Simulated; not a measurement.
Rock-salt RbCl, treated with r²SCANh (plane waves, PAW).

Settings: plane-wave cutoff 600 eV, 6×6×6 k mesh, finite displacements, scalar-relativistic PAW data made under PBE.

Cell (relaxed at this level):

```
CELL_PARAMETERS angstrom
      0.00000     3.30399     3.30399
      3.30399     0.00000     3.30399
      3.30399     3.30399     0.00000
ATOMIC_POSITIONS crystal
  Rb 0.00000 0.00000 0.00000
  Cl 0.50000 0.50000 0.50000
```

**Question.** What does this level give for the zone-centre TO phonon frequency?

**Answer.** 
- zone-centre TO phonon frequency: 118 cm⁻¹

Measured, for comparison: zone-centre TO phonon frequency 116 cm⁻¹ (temperature not stated, not corrected to a static lattice, an angular frequency, our sources range from 116 to 126; as tabulated in Stupka (2014), arXiv:1601.08107). Computed (rounded) less measured: zone-centre TO phonon frequency +2 % (inside the range of the sources held).
